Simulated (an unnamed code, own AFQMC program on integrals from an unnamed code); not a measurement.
# B₂ (singlet): quantum Monte Carlo beside coupled cluster, cc-pVTZ

How near does AFQMC come to the top of the ladder for B₂ (singlet)?

Program: unnamed code, Gaussian basis, and an in-house AFQMC program on its integrals; all values are calculated. Level of theory: cc-pVTZ, frozen cores. These are calculated values, not measurements.

Plan: PBE (unrestricted); r2SCAN (unrestricted); PBE0 (unrestricted); B3LYP (unrestricted); wB97M-V (unrestricted); B2PLYP (unrestricted); CCSD(T) on RHF; CCSDT(Q) on RHF; CCSD(T) on RHF; CCSD(T) on RHF; Phaseless AFQMC, CISD trial on RHF; Phaseless AFQMC, single-determinant trial on RHF; UHF; CCSD(T) on UHF; Phaseless AFQMC, CISD trial on UHF; Phaseless AFQMC, single-determinant trial on UHF.

3 further runs of the same task are left out: 1 for a known fault of the program, 2 that didn't finish.

## Step 1: The geometry

The geometry is a PBE0/def2-TZVP stationary point (not a proven minimum).

2 atoms, charge 0, spin multiplicity 1.

Atoms are counted from 1 here; the program's logs count them from 0.

Bond lengths: B1–B2 1.641 Å.

## Step 2: PBE (unrestricted)

Input file in.yaml:

```yaml
crystal:
  periodic: [false, false, false]
  atoms:
    - {symbol: B, position_ang: [0.000000, 0.000000, 0.000000]}
    - {symbol: B, position_ang: [0.000000, 0.000000, 1.640578]}
basis:
  gaussian: {orbitals: cc-pVTZ}
magnetization: {spin_polarized: true, initial_magnetization: 0}
hamiltonian: {xc: {name: PBE}}
output: {orbitals: {seedname: orbitals}}
```

Launch:

```sh
dft run in.yaml --threads 1 --pin off --events-out ev --progress --plain --max-ram 1843MiB
```

What it wrote:

```text
Functional definition: PBE
  name "PBE"
  cite "Perdew, Burke & Ernzerhof, Phys. Rev. Lett. 77, 3865 (1996) doi:10.1103/PhysRevLett.77.3865"
  parent pbe
  parameter kappa = 0.804
  parameter beta = 0.06672455060314922
  exchange = pbe_x(kappa = kappa, mu = beta*pi^2/3)
  correlation = pbe_c(beta = beta)
424 factors; their error is unknown
mean field evaluation 1: about -1340.7184 eV, gradient 1.0e1 eV
mean field evaluation 2: about -1340.6556 eV, gradient 1.1e1 eV
mean field evaluation 4: about -1341.5920 eV, gradient 2.5e0 eV
mean field evaluation 8: about -1341.6245 eV, gradient 1.4e0 eV
mean field evaluation 16: about -1341.7708 eV, gradient 9.4e-1 eV
mean field evaluation 32: about -1342.5472 eV, gradient 5.9e-3 eV
mean field evaluation 64: about -1341.6288 eV, gradient 2.4e-5 eV
mean field evaluation 96: about -1340.3034 eV, gradient 2.5e-1 eV
mean field evaluation 128: about -1341.6313 eV, gradient 8.5e-2 eV
mean field evaluation 160: about -1342.2465 eV, gradient 2.9e0 eV
mean field evaluation 192: about -1341.8240 eV, gradient 3.1e0 eV
mean field -1342.54720450 eV, -49.3376997544 hartree, gradient 7.6e-6 eV, S^2 1.423722; 19 other end points of the search recorded, 0 dependent functions left out
reference -1342.54723443 eV, -49.3377008542 hartree; 5, 5 occupied and 55, 55 virtual orbitals, 424 factors
Total energy: -1342.54723443 eV, -49.3377008542 hartree
```

It took 7 s on 1 thread of Arm Neoverse V1, shared host.

From the report: ⟨S²⟩ of the determinant 1.424 (pure singlet: 0.00). The determinant is far from a pure spin state, so its energy mixes those of several spin states (harmless only where they are near-degenerate, as at dissociation).

## Step 3: r2SCAN (unrestricted)

Edit in.yaml of step 2 so:

```diff
@@ -8,3 +8,2 @@
 magnetization: {spin_polarized: true, initial_magnetization: 0}
-hamiltonian: {xc: {name: PBE}}
-output: {orbitals: {seedname: orbitals}}
+hamiltonian: {xc: {name: r2SCAN}}
```

The command is unchanged.

What it wrote, cut to the lines that bear on the results:

```text
Functional definition: r2SCAN
  name "r2SCAN"
  cite "Furness, Kaplan, Ning, Perdew & Sun, J. Phys. Chem. Lett. 11, 8208 (2020) doi:10.1021/acs.jpclett.0c02405"
  cite "Furness, Kaplan, Ning, Perdew & Sun, J. Phys. Chem. Lett. 11, 9248 (2020) doi:10.1021/acs.jpclett.0c03077"
  parent r2scan
[...]
424 factors; their error is unknown
[...]
mean field -1344.08760603 eV, -49.3943084665 hartree, gradient 7.5e-6 eV, S^2 1.698164; 14 other end points of the search recorded, 0 dependent functions left out
reference -1344.08761677 eV, -49.3943088611 hartree; 5, 5 occupied and 55, 55 virtual orbitals, 424 factors
Total energy: -1344.08761677 eV, -49.3943088611 hartree
```

Run time: 13 s. Hardware: 1 thread of Arm Neoverse V1, shared host.

From the report: ⟨S²⟩ of the determinant 1.698 (pure singlet: 0.00). The determinant is far from a pure spin state, so its energy mixes those of several spin states (harmless only where they are near-degenerate, as at dissociation).

## Step 4: PBE0 (unrestricted)

Edit in.yaml of step 3 so:

```diff
@@ -8,2 +8,3 @@
 magnetization: {spin_polarized: true, initial_magnetization: 0}
-hamiltonian: {xc: {name: r2SCAN}}
+hamiltonian: {xc: {name: PBE0}}
+output: {orbitals: {seedname: orbitals}}
```

Launched as before.

What it wrote, cut to the lines that bear on the results:

```text
Functional definition: PBE0
  name "PBE0"
  cite "Adamo & Barone, J. Chem. Phys. 110, 6158 (1999) doi:10.1063/1.478522"
  cite "Perdew, Burke & Ernzerhof, Phys. Rev. Lett. 77, 3865 (1996) doi:10.1103/PhysRevLett.77.3865"
  parent pbe
[...]
424 factors; their error is unknown
[...]
mean field -1342.71088236 eV, -49.3437148047 hartree, gradient 1.9e-5 eV, S^2 1.645457; 16 other end points of the search recorded, 0 dependent functions left out
reference -1342.71090510 eV, -49.3437156404 hartree; 5, 5 occupied and 55, 55 virtual orbitals, 424 factors
Total energy: -1342.71090510 eV, -49.3437156404 hartree
```

Wall time 6 s (1 thread of Arm Neoverse V1, shared host).

From the report: ⟨S²⟩ of the determinant 1.645 (pure singlet: 0.00). The determinant is far from a pure spin state, so its energy mixes those of several spin states (harmless only where they are near-degenerate, as at dissociation).

## Step 5: B3LYP (unrestricted)

Edit in.yaml of step 4 so:

```diff
@@ -8,3 +8,2 @@
 magnetization: {spin_polarized: true, initial_magnetization: 0}
-hamiltonian: {xc: {name: PBE0}}
-output: {orbitals: {seedname: orbitals}}
+hamiltonian: {xc: {name: B3LYP}}
```

The command is unchanged.

What it wrote, cut to the lines that bear on the results:

```text
Functional definition: B3LYP
  name "B3LYP"
  cite "Stephens, Devlin, Chabalowski & Frisch, J. Phys. Chem. 98, 11623 (1994) doi:10.1021/j100096a001"
  cite "Becke, Phys. Rev. A 38, 3098 (1988) doi:10.1103/PhysRevA.38.3098"
  cite "Lee, Yang & Parr, Phys. Rev. B 37, 785 (1988) doi:10.1103/PhysRevB.37.785"
  cite "Vosko, Wilk & Nusair, Can. J. Phys. 58, 1200 (1980) doi:10.1139/p80-159"
[...]
424 factors; their error is unknown
[...]
mean field -1344.86366273 eV, -49.4228280241 hartree, gradient 9.0e-6 eV, S^2 1.539172; 21 other end points of the search recorded, 0 dependent functions left out
reference -1344.86384054 eV, -49.4228345585 hartree; 5, 5 occupied and 55, 55 virtual orbitals, 424 factors
Total energy: -1344.86384054 eV, -49.4228345585 hartree
```

Wall time 13 s (1 thread of Arm Neoverse V1, shared host).

From the report: ⟨S²⟩ of the determinant 1.539 (pure singlet: 0.00). The determinant is far from a pure spin state, so its energy mixes those of several spin states (harmless only where they are near-degenerate, as at dissociation).

## Step 6: wB97M-V (unrestricted)

Edit in.yaml of step 5 so:

```diff
@@ -8,2 +8,3 @@
 magnetization: {spin_polarized: true, initial_magnetization: 0}
-hamiltonian: {xc: {name: B3LYP}}
+hamiltonian: {xc: {name: wB97M-V}}
+output: {orbitals: {seedname: orbitals}}
```

Same command.

What it wrote, cut to the lines that bear on the results:

```text
Functional definition: wB97M-V
  name "wB97M-V"
  cite "Mardirossian & Head-Gordon, J. Chem. Phys. 144, 214110 (2016) doi:10.1063/1.4952647"
  cite "Becke, J. Chem. Phys. 107, 8554 (1997) doi:10.1063/1.475007"
  cite "Vydrov & Van Voorhis, J. Chem. Phys. 133, 244103 (2010) doi:10.1063/1.3521275"
  # Of w^i u^j: cxij and so on, Table III.
[...]
  gx(w, u) = 1 - cx + cx01*u + cx10*w
  gss(w, u) = css00 + css04*u^4 + css10*w + css20*w^2 + css43*w^4*u^3
  gos(w, u) = cos00 + cos10*w + (cos20 + cos21*u)*w^2 + (cos60 + cos61*u)*w^6
[...]
      + integral(e_c_pw_mod_opposite_spin*gos(b97_w_opposite, b97_u_opposite)) + vv10(b, c)
424 factors; their error is unknown
78 factors; integrals over basis functions are off by at most 1.5e-4 eV
[...]
mean field -1343.64276011 eV, -49.3779606803 hartree, gradient 2.9e-6 eV, S^2 1.565476; 11 other end points of the search recorded, 0 dependent functions left out
reference -1343.64278964 eV, -49.3779617656 hartree; 5, 5 occupied and 55, 55 virtual orbitals, 424 factors
Total energy: -1343.64278964 eV, -49.3779617656 hartree
```

It took 24 s on 1 thread of Arm Neoverse V1, shared host.

From the report: ⟨S²⟩ of the determinant 1.565 (pure singlet: 0.00). The determinant is far from a pure spin state, so its energy mixes those of several spin states (harmless only where they are near-degenerate, as at dissociation).

## Step 7: B2PLYP (unrestricted)

Edit in.yaml of step 6 so:

```diff
@@ -8,3 +8,3 @@
 magnetization: {spin_polarized: true, initial_magnetization: 0}
-hamiltonian: {xc: {name: wB97M-V}}
-output: {orbitals: {seedname: orbitals}}
+hamiltonian: {xc: {name: B2PLYP}}
+correlation: {electrons: outside_noble_gas}
```

Same command.

What it wrote, cut to the lines that bear on the results:

```text
Functional definition: B2PLYP
  name "B2PLYP"
  cite "Grimme, J. Chem. Phys. 124, 034108 (2006) doi:10.1063/1.2148954"
  cite "Becke, Phys. Rev. A 38, 3098 (1988) doi:10.1103/PhysRevA.38.3098"
  cite "Lee, Yang & Parr, Phys. Rev. B 37, 785 (1988) doi:10.1103/PhysRevB.37.785"
[...]
362 factors; integrals over basis functions are off by at most 8.1e-4 eV
[...]
mean field -1342.09660992 eV, -49.3211407090 hartree, gradient 9.6e-6 eV, S^2 1.770482; 14 other end points of the search recorded, 0 dependent functions left out
2 core orbitals not correlated: weight in the atoms' cores, before any rotation towards them, 1.000 or more for the frozen orbitals, at most 0.000 for the correlated occupied ones
reference -1342.09672139 eV, -49.3211448051 hartree; 3, 3 occupied and 55, 55 virtual orbitals, 362 factors
second order -3.84993780 eV of doubles, -0.00000000 eV of singles
Total energy: -1343.13620459 eV, -49.3593451084 hartree
```

It took 5.5 s on 1 thread of Arm Neoverse V1, shared host.

From the report: ⟨S²⟩ of the determinant 1.770 (pure singlet: 0.00). The determinant is far from a pure spin state, so its energy mixes those of several spin states (harmless only where they are near-degenerate, as at dissociation).

## Step 8: CCSD(T) on RHF

Input file in.yaml:

```yaml
crystal:
  periodic: [false, false, false]
  atoms:
    - {symbol: B, position_ang: [0.000000, 0.000000, 0.000000]}
    - {symbol: B, position_ang: [0.000000, 0.000000, 1.640578]}
basis:
  gaussian: {orbitals: cc-pVTZ}
magnetization: {spin_polarized: false}
correlation: {method: ccsd_t, electrons: outside_noble_gas, hamiltonian_folder: ham}
```

Same command.

What it wrote, cut to the lines that bear on the results:

```text
Functional definition: HF
  name "HF"
  cite "Fock, Z. Phys. 61, 126 (1930) doi:10.1007/BF01340294"
  parent pbe
[...]
362 factors; integrals over basis functions are off by at most 8.1e-4 eV
[...]
mean field -1335.16247390 eV, -49.0663159103 hartree, gradient 3.1e-6 eV, S^2 0.000000; 11 other end points of the search recorded, 0 dependent functions left out; unrestricted orbitals would lower it
determinant -1335.16247390 eV, -49.0663159103 hartree, with singles and doubles -1339.75773385 eV, -49.2351885985 hartree
determinant -1335.15952613 eV, -49.0662075816 hartree, with singles and doubles -1339.71630062 eV, -49.2336659555 hartree
determinant -1334.54050866 eV, -49.0434591092 hartree, with singles and doubles -1340.36088514 eV, -49.2573539997 hartree
unrestricted determinant -1336.82370279 eV, -49.1273649457 hartree, S^2 1.4611
2 core orbitals not correlated: weight in the atoms' cores, before any rotation towards them, 1.000 or more for the frozen orbitals, at most 0.000 for the correlated occupied ones
reference -1334.54050866 eV, -49.0434591092 hartree; 3, 3 occupied and 55, 55 virtual orbitals, 362 factors
second order -4.80545338 eV of doubles, -0.00000000 eV of singles
cycle   1  -5.64460986 eV  change   -1.4e-1 eV  update   2.8e-2
[...]
cycle  14  -5.68290040 eV  change   -2.0e-6 eV  update   1.2e-6
perturbative correction -0.48765424 eV, -0.0179209628 hartree
Total energy: -1340.71106330 eV, -49.2702228097 hartree
```

Wall time 1.2 s (1 thread of Arm Neoverse V1, shared host).

From the report: correlation -6.1706 eV; T1 0.041; largest double amplitude 0.27.

This run also writes the integrals to the folder ham.

## Step 9: CCSDT(Q) on RHF

Edit in.yaml of step 8 so:

```diff
@@ -8,2 +8,2 @@
 magnetization: {spin_polarized: false}
-correlation: {method: ccsd_t, electrons: outside_noble_gas, hamiltonian_folder: ham}
+correlation: {method: ccsdt_q, electrons: outside_noble_gas}
```

The command is unchanged.

What it wrote, cut to the lines that bear on the results:

```text
Functional definition: HF
  name "HF"
  cite "Fock, Z. Phys. 61, 126 (1930) doi:10.1007/BF01340294"
  parent pbe
[...]
696 factors; integrals over basis functions are off by at most 2.0e-7 eV
[...]
mean field -1335.16247312 eV, -49.0663158815 hartree, gradient 3.3e-6 eV, S^2 0.000000; 11 other end points of the search recorded, 0 dependent functions left out; unrestricted orbitals would lower it
determinant -1335.16247312 eV, -49.0663158815 hartree, with singles and doubles -1339.75775590 eV, -49.2351894088 hartree
determinant -1335.15952514 eV, -49.0662075453 hartree, with singles and doubles -1339.71632163 eV, -49.2336667275 hartree
determinant -1334.54051145 eV, -49.0434592117 hartree, with singles and doubles -1340.36090801 eV, -49.2573548402 hartree
unrestricted determinant -1336.82370791 eV, -49.1273651342 hartree, S^2 1.4610
2 core orbitals not correlated: weight in the atoms' cores, before any rotation towards them, 1.000 or more for the frozen orbitals, at most 0.000 for the correlated occupied ones
reference -1334.54051145 eV, -49.0434592117 hartree; 3, 3 occupied and 55, 55 virtual orbitals, 696 factors
second order -4.80547546 eV of doubles, -0.00000000 eV of singles
cycle   1  -5.07033559 eV  change   -2.6e-1 eV  update   1.4e-1
[...]
cycle  32  -6.22142264 eV  change    3.8e-7 eV  update   1.4e-7
perturbative correction -0.10613581 eV, -0.0039004189 hartree
Total energy: -1340.86806990 eV, -49.2759926957 hartree
```

Wall time 13 s (1 thread of Arm Neoverse V1, shared host).

From the report: correlation -6.3276 eV; T1 0.041; largest double amplitude 0.39.

## Step 10: CCSD(T) on RHF

Edit in.yaml of step 9 so:

```diff
@@ -6,4 +6,4 @@
 basis:
-  gaussian: {orbitals: cc-pVTZ}
+  gaussian: {orbitals: def2-TZVPP}
 magnetization: {spin_polarized: false}
-correlation: {method: ccsdt_q, electrons: outside_noble_gas}
+correlation: {method: ccsd_t, electrons: outside_noble_gas}
```

The command is unchanged.

What it wrote, cut to the lines that bear on the results:

```text
Functional definition: HF
  name "HF"
  cite "Fock, Z. Phys. 61, 126 (1930) doi:10.1007/BF01340294"
  parent pbe
[...]
392 factors; integrals over basis functions are off by at most 8.0e-4 eV
[...]
mean field -1335.21023303 eV, -49.0680710257 hartree, gradient 1.3e-7 eV, S^2 0.000000; 11 other end points of the search recorded, 0 dependent functions left out; unrestricted orbitals would lower it
[...]
determinant -1335.21023303 eV, -49.0680710257 hartree, with singles and doubles -1339.75214945 eV, -49.2349833755 hartree
determinant -1335.21006802 eV, -49.0680649620 hartree, with singles and doubles -1339.74430954 eV, -49.2346952641 hartree
determinant -1334.55938385 eV, -49.0441527597 hartree, with singles and doubles -1340.35486611 eV, -49.2571328045 hartree
unrestricted determinant -1336.85091300 eV, -49.1283649027 hartree, S^2 1.4625
2 core orbitals not correlated: weight in the atoms' cores, before any rotation towards them, 1.000 or more for the frozen orbitals, at most 0.000 for the correlated occupied ones
reference -1334.55938385 eV, -49.0441527597 hartree; 3, 3 occupied and 57, 57 virtual orbitals, 392 factors
second order -4.78070558 eV of doubles, -0.00000000 eV of singles
cycle   1  -5.63488494 eV  change   -1.2e-1 eV  update   2.9e-2
[...]
cycle  13  -5.66887100 eV  change    4.9e-6 eV  update   3.9e-6
perturbative correction -0.48681032 eV, -0.0178899494 hartree
Total energy: -1340.71506518 eV, -49.2703698759 hartree
```

It took 1.3 s on 1 thread of Arm Neoverse V1, shared host.

From the report: correlation -6.1557 eV; T1 0.042; largest double amplitude 0.26.

## Step 11: CCSD(T) on RHF

Edit in.yaml of step 10 so:

```diff
@@ -6,3 +6,3 @@
 basis:
-  gaussian: {orbitals: def2-TZVPP}
+  gaussian: {orbitals: "def2-QZVPP.json"}
 magnetization: {spin_polarized: false}
```

Launched as before.

What it wrote, cut to the lines that bear on the results:

```text
Functional definition: HF
  name "HF"
  cite "Fock, Z. Phys. 61, 126 (1930) doi:10.1007/BF01340294"
  parent pbe
[...]
698 factors; integrals over basis functions are off by at most 1.3e-3 eV
[...]
mean field -1335.24962062 eV, -49.0695184930 hartree, gradient 2.1e-6 eV, S^2 0.000000; 11 other end points of the search recorded, 0 dependent functions left out; unrestricted orbitals would lower it
[...]
determinant -1335.24962062 eV, -49.0695184930 hartree, with singles and doubles -1340.03413027 eV, -49.2453459796 hartree
determinant -1335.24913472 eV, -49.0695006365 hartree, with singles and doubles -1340.02019134 eV, -49.2448337334 hartree
determinant -1334.60475038 eV, -49.0458199489 hartree, with singles and doubles -1340.63940160 eV, -49.2675892909 hartree
unrestricted determinant -1336.89801716 eV, -49.1300959487 hartree, S^2 1.4632
2 core orbitals not correlated: weight in the atoms' cores, before any rotation towards them, 1.000 or more for the frozen orbitals, at most 0.000 for the correlated occupied ones
reference -1334.60475038 eV, -49.0458199489 hartree; 3, 3 occupied and 109, 109 virtual orbitals, 698 factors
second order -5.02773236 eV of doubles, -0.00000000 eV of singles
cycle   1  -5.75817990 eV  change   -1.8e-1 eV  update   3.5e-2
[...]
cycle  14  -5.82078739 eV  change   -4.3e-6 eV  update   5.5e-6
perturbative correction -0.51342755 eV, -0.0188681145 hartree
Total energy: -1340.93896532 eV, -49.2785980545 hartree
```

Run time: 6 s. Hardware: 1 thread of Arm Neoverse V1, shared host; peak memory 0.4 GiB.

From the report: correlation -6.3342 eV; T1 0.042; largest double amplitude 0.26.

## Step 12: Phaseless AFQMC, CISD trial on RHF

It reads the integrals that the CCSD(T) run on this determinant wrote.

Launch:

```sh
afqmc ham --method phaseless --trial cisd --walkers 60 --populations 1 --least-time 40 --time-step 0.005 --steps-per-block 50 --equilibration-blocks 28 --max-blocks 300 --target-error 0.00029 --factor-cut 1e-05 --seed 4269 --release-times 0.24,0.51,0.99,1.62,2.4 --release-step 0.03 --release-every 4 --taylor-order 6
```

What it wrote:

```text
orbitals 58  electrons 3 3  factors 362 of 362
reference energy -49.04345911 Eh
CCSD correlation -0.20884265 Eh in 17 cycles, weight of the determinant in the CISD state 0.7730
energy of the start -49.252302 Eh
 block  time / (1/Eh)  mean weight  energy / Eh
     1     0.250  1.0001  -49.251245
     2     0.500  1.0003  -49.252459
     3     0.750  0.9983  -49.256843
     4     1.000  1.0003  -49.258599
     5     1.250  1.0014  -49.260979
     6     1.500  0.9998  -49.262964
     7     1.750  1.0008  -49.263294
     8     2.000  1.0005  -49.256629
     9     2.250  1.0013  -49.257166
    10     2.500  1.0005  -49.255031
    17     4.250  1.0004  -49.262793
    25     6.250  1.0018  -49.279714
    33     8.250  0.9999  -49.264110
    41    10.250  0.9991  -49.261593
    49    12.250  1.0031  -49.285831
    57    14.250  0.9991  -49.261585
    65    16.250  1.0000  -49.262531
    73    18.250  0.9992  -49.278850
    81    20.250  1.0019  -49.279219
    89    22.250  1.0004  -49.268527
    97    24.250  0.9998  -49.271775
   105    26.250  1.0001  -49.269110
   113    28.250  0.9994  -49.254358
   121    30.250  1.0012  -49.271103
   129    32.250  0.9989  -49.261550
   137    34.250  0.9983  -49.264372
   145    36.250  1.0003  -49.274281
   153    38.250  1.0007  -49.270184
   161    40.250  0.9964  -49.271108
   169    42.250  0.9973  -49.271756
   177    44.250  1.0001  -49.282907
   185    46.250  1.0013  -49.272257
   193    48.250  1.0027  -49.267040
   201    50.250  1.0004  -49.271553
   209    52.250  1.0015  -49.260591
   217    54.250  0.9996  -49.266941
   225    56.250  1.0007  -49.260727
   233    58.250  0.9989  -49.251022
   241    60.250  0.9972  -49.260947
   249    62.250  0.9997  -49.264548
   257    64.250  1.0007  -49.273229
   265    66.250  0.9995  -49.263107
   273    68.250  1.0035  -49.256949
   281    70.250  1.0005  -49.273754
   289    72.250  0.9976  -49.260524
   297    74.250  1.0009  -49.263078
   305    76.250  1.0023  -49.262159
   313    78.250  1.0000  -49.267833
   321    80.250  1.0010  -49.253717
blocks merged  error / Eh  count
     1  0.000545  300
     2  0.000686  150
     4  0.000824  75
     8  0.000974  37
    16  0.000956  18
    32  0.001096  9
released: time / (1/Eh)  energy / Eh  error  mean overlap
  0.24  -49.267849  0.001285  0.9966
  0.51  -49.269070  0.001259  0.9952
  0.99  -49.269408  0.001316  1.0120
  1.62  -49.271165  0.001285  1.0102
  2.40  -49.270686  0.001631  1.0275
energy -49.267269 +/- 0.000974 Eh
```

Energy -1340.6307 ± 0.0265 eV. The run doesn't count as converged. Caveats: constraint bias not in the error; halves of the run differ; error above the target.

(Continued in part 2 of 2.)
